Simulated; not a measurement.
For HfO2 (P2₁/c, No. 14), PBE-D3(BJ) (plane waves, PAW) gives:

```
Property                Result
---------------  -------------
volume per atom  11.63 Å³/atom
bulk modulus B0        175 GPa
cohesive energy   7.90 eV/atom
band gap               4.04 eV
```

Q: What does r²SCAN+rVV10 (PAW) give for the same quantities?

A: 
- equilibrium volume per atom: 11.42 Å³/atom (shrinks by 1.8 %)
- bulk modulus: 179 GPa (goes up by 2.3 %)
- cohesive energy: 7.99 eV/atom (grows by 0.09 eV/atom)
- band gap: 4.59 eV (grows by 0.55 eV)

For comparison: band gap 5.7 eV (measured, temperature not stated, no zero-point or thermal correction, sources range from 5.70 to 5.84; as tabulated in Choudhary et al. (2018), arXiv:1804.01032).

Changes are worked out from the printed values.

Unless a cell is named, each level is at its own relaxed cell (PBE-D3(BJ) 11.63, r²SCAN+rVV10 11.42 Å³/atom).

Levels without +SOC leave out spin–orbit coupling, which shifts energies and cells of such heavy elements.

Levels without +SOC have no spin–orbit coupling; where heavier elements are present it shifts gaps, mostly down, and can invert bands. Density-functional gaps are differences of (generalised) Kohn–Sham levels.

Caveats: the relaxation could not lower the start's symmetry, so the cell can be a saddle point above a distorted one (PBE-D3(BJ), r²SCAN+rVV10). The program's density-functional and Hartree–Fock values are scalar-relativistic unless marked +SOC, with PAW data made under PBE.
